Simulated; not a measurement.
# AlSiH₂ (quartet): correlated methods under varied settings at distance Si1–Al2 = 2.669 Å

What do other methods and options give for AlSiH₂ (quartet) at this geometry, and how long do they take?

Program: an electronic-structure code, Gaussian basis. Level of theory: the settings change from run to run. These are calculated values, not measurements.

36 further runs of the same task are left out: 14 for a known fault of the program, 14 that didn't finish, 8 set aside as unsound or not needed.

## Step 1: The system

The geometry derives from a PBE0/def2-TZVP stationary point (not a proven minimum). One bond is set to the value named and the two fragments are kept rigid.

4 atoms, charge 0, spin multiplicity 4.

Atoms are counted from 1 here; the program's logs count them from 0.

Bond lengths: Si1–Al2 2.669 Å, Al2–H3 1.583 Å, Al2–H4 1.583 Å. Angles: Si1–Al2–H3 117.4°, Si1–Al2–H4 117.4°, H3–Al2–H4 125.2°.

## Step 2: HF/STO-3G

Contents of in.yaml:

```yaml
crystal:
  periodic: [false, false, false]
  atoms:
    - {symbol: Si, position_ang: [0.000000, 0.000000, 1.381551]}
    - {symbol: Al, position_ang: [0.000000, 0.000000, -1.287449]}
    - {symbol: H, position_ang: [0.000000, 1.405470, -2.016099]}
    - {symbol: H, position_ang: [0.000000, -1.405470, -2.016099]}
basis:
  gaussian: {orbitals: STO-3G}
magnetization: {spin_polarized: true, initial_magnetization: 3}
hamiltonian: {xc: hf}
output: {orbitals: {seedname: orbitals}}
```

On the command line:

```bash
$ dft run in.yaml --threads 1 --pin off --events-out ev --progress --plain --max-ram 2393MiB
```

The log of the run:

```text
Functional definition: HF
  name "HF"
  cite "Fock, Z. Phys. 61, 126 (1930) doi:10.1007/BF01340294"
  parent pbe
  exchange = exact_x
  correlation = 0
210 factors; integrals over basis functions are off by at most 3.2e-5 eV
mean field evaluation 1: about -14300.8567 eV, gradient 9.7e0 eV
mean field evaluation 2: about -14300.8605 eV, gradient 9.7e0 eV
mean field evaluation 4: about -14302.1741 eV, gradient 1.4e0 eV
mean field evaluation 8: about -14302.2475 eV, gradient 1.4e-2 eV
mean field -14302.24749286 eV, -525.5979009512 hartree, gradient 1.6e-5 eV, S^2 3.760303; 0 other end points of the search recorded, 0 dependent functions left out
reference -14302.24749286 eV, -525.5979009512 hartree; 16, 13 occupied and 4, 7 virtual orbitals, 210 factors
Total energy: -14302.24749286 eV, -525.5979009512 hartree
```

It took 0.09 s on 1 thread of Intel Xeon 6975P-C, shared host.

From the report: ⟨S²⟩ of the determinant 3.760 (pure quartet: 3.75).

## Step 3: CCSDT on ROHF/6-31G

in.yaml, as its differences from that of step 2:

```diff
@@ -8,5 +8,5 @@
 basis:
-  gaussian: {orbitals: STO-3G}
-magnetization: {spin_polarized: true, initial_magnetization: 3}
-hamiltonian: {xc: hf}
-output: {orbitals: {seedname: orbitals}}
+  gaussian: {orbitals: 6-31G}
+magnetization: {spin_polarized: false, initial_magnetization: 3}
+correlation: {method: ccsdt, electrons: outside_noble_gas}
+accuracy: high
```

The command is unchanged.

The log of the run (excerpt; [...] marks lines left out):

```text
Functional definition: HF
  name "HF"
  cite "Fock, Z. Phys. 61, 126 (1930) doi:10.1007/BF01340294"
  parent pbe
[...]
648 factors; integrals over basis functions are off by at most 3.7e-9 eV
[...]
mean field -14472.66194253 eV, -531.8605164653 hartree, gradient 1.4e-8 eV, S^2 3.750000; 2 other end points of the search recorded, 0 dependent functions left out
determinant -14472.66194253 eV, -531.8605164653 hartree, with singles and doubles -14474.75040491 eV, -531.9372660422 hartree
determinant -14470.09251773 eV, -531.7660918454 hartree, with singles and doubles -14472.31832997 eV, -531.8478889367 hartree
determinant -14469.44840502 eV, -531.7424211401 hartree, with singles and doubles -14471.92372127 eV, -531.8333873345 hartree
10 core orbitals not correlated: weight in the atoms' cores, before any rotation towards them, 1.000 or more for the frozen orbitals, at most 0.000 for the correlated occupied ones
reference -14472.66194253 eV, -531.8605164653 hartree; 6, 3 occupied and 14, 17 virtual orbitals, 648 factors
second order -1.44915342 eV of doubles, -0.01547509 eV of singles
cycle   1  -1.85005412 eV  change   -3.9e-1 eV  update   7.1e-2
[...]
cycle  24  -2.15321934 eV  change  -8.4e-11 eV  update  9.4e-10
Total energy: -14474.81516187 eV, -531.9396458166 hartree
```

Wall time 1.7 s (1 thread of Intel Xeon 6975P-C, shared host).

From the report: correlation -2.1532 eV; T1 0.028; largest double amplitude 0.07.

## Step 4: CCSD on UHF/def2-SVPD

in.yaml, as its differences from that of step 3:

```diff
@@ -8,5 +8,5 @@
 basis:
-  gaussian: {orbitals: 6-31G}
-magnetization: {spin_polarized: false, initial_magnetization: 3}
-correlation: {method: ccsdt, electrons: outside_noble_gas}
-accuracy: high
+  gaussian: {orbitals: def2-SVPD}
+magnetization: {spin_polarized: true, initial_magnetization: 3}
+correlation: {method: ccsd, electrons: valence}
+scf: {lower_state_search: off}
```

Same command.

The log of the run (excerpt; [...] marks lines left out):

```text
Functional definition: HF
  name "HF"
  cite "Fock, Z. Phys. 61, 126 (1930) doi:10.1007/BF01340294"
  parent pbe
[...]
600 factors; integrals over basis functions are off by at most 1.0e-3 eV
[...]
mean field -14469.76219064 eV, -531.7539525489 hartree, gradient 4.4e-6 eV, S^2 3.756132; 0 other end points of the search recorded, 0 dependent functions left out
10 core orbitals not correlated: weight in the atoms' cores, before any rotation towards them, 1.000 or more for the frozen orbitals, at most 0.000 for the correlated occupied ones
reference -14469.76219064 eV, -531.7539525489 hartree; 6, 3 occupied and 48, 51 virtual orbitals, 600 factors
second order -3.25860143 eV of doubles, -0.00000000 eV of singles
cycle   1  -3.92258240 eV  change   -6.6e-1 eV  update   7.3e-2
[...]
cycle  11  -4.21091689 eV  change    6.2e-7 eV  update   1.1e-5
Total energy: -14473.97310753 eV, -531.9087008905 hartree
Checks for a lower state left out: stability, starts, cluster_reference, orbital_swaps, neighbouring_geometries, increment
```

Run time: 0.78 s. Hardware: 1 thread of Intel Xeon 6975P-C, shared host.

From the report: ⟨S²⟩ of the determinant 3.756 (pure quartet: 3.75); correlation -4.2109 eV; T1 0.028; largest double amplitude 0.05.

## Step 5: CCSDT on ROHF/cc-pVDZ

in.yaml, as its differences from that of step 4:

```diff
@@ -8,5 +8,5 @@
 basis:
-  gaussian: {orbitals: def2-SVPD}
-magnetization: {spin_polarized: true, initial_magnetization: 3}
-correlation: {method: ccsd, electrons: valence}
-scf: {lower_state_search: off}
+  gaussian: {orbitals: cc-pVDZ}
+magnetization: {spin_polarized: false, initial_magnetization: 3}
+correlation: {method: ccsdt, electrons: outside_noble_gas}
+accuracy: high
```

Launched as before.

The log of the run (excerpt; [...] marks lines left out):

```text
Functional definition: HF
  name "HF"
  cite "Fock, Z. Phys. 61, 126 (1930) doi:10.1007/BF01340294"
  parent pbe
[...]
956 factors; integrals over basis functions are off by at most 3.3e-9 eV
[...]
mean field -14474.34563849 eV, -531.9223911508 hartree, gradient 2.6e-8 eV, S^2 3.750000; 2 other end points of the search recorded, 0 dependent functions left out
[...]
determinant -14474.34563849 eV, -531.9223911508 hartree, with singles and doubles -14478.46776519 eV, -532.0738765129 hartree
determinant -14471.67542478 eV, -531.8242626067 hartree, with singles and doubles -14475.95984293 eV, -531.9817120698 hartree
determinant -14471.01241326 eV, -531.7998973829 hartree, with singles and doubles -14475.51528295 eV, -531.9653747918 hartree
10 core orbitals not correlated: weight in the atoms' cores, before any rotation towards them, 1.000 or more for the frozen orbitals, at most 0.000 for the correlated occupied ones
reference -14474.34563849 eV, -531.9223911508 hartree; 6, 3 occupied and 30, 33 virtual orbitals, 956 factors
second order -3.17564314 eV of doubles, -0.01966845 eV of singles
cycle   1  -3.84999287 eV  change   -6.5e-1 eV  update   7.8e-2
[...]
cycle  25  -4.26929668 eV  change  -1.2e-10 eV  update  8.8e-10
Total energy: -14478.61493517 eV, -532.0792849100 hartree
```

Run time: 6 s. Hardware: 1 thread of Intel Xeon 6975P-C, shared host.

From the report: correlation -4.2693 eV; T1 0.030; largest double amplitude 0.07.

## Step 6: The runs in one table

Where basis and cores are those of an earlier UCCSDT(Q)/cc-pVDZ run (-14478.6218 eV), and the state is the same kind, the miss against it is given.

```tsv
level	correlated	functions	energy (eV)	from UCCSDT(Q) (meV)	time
HF/STO-3G		20	-14302.2475		0.09 s
CCSDT on ROHF/6-31G	outside noble gas	30	-14474.8152		1.7 s
CCSD on UHF/def2-SVPD	valence	64	-14473.9731		0.78 s
CCSDT on ROHF/cc-pVDZ	outside noble gas	46	-14478.6149	6.9	6 s
```

## Step 7: Summary of results

```
quantity                       value
    runs                           4
quickest           HF/STO-3G, 0.09 s
 slowest  CCSDT on ROHF/cc-pVDZ, 6 s
```

In words: Total energies in different bases, with other cores or another treatment of relativity can't be set against each other. CCSDT on ROHF/cc-pVDZ took 67 times as long as HF/STO-3G; the jobs differ in more than the method.
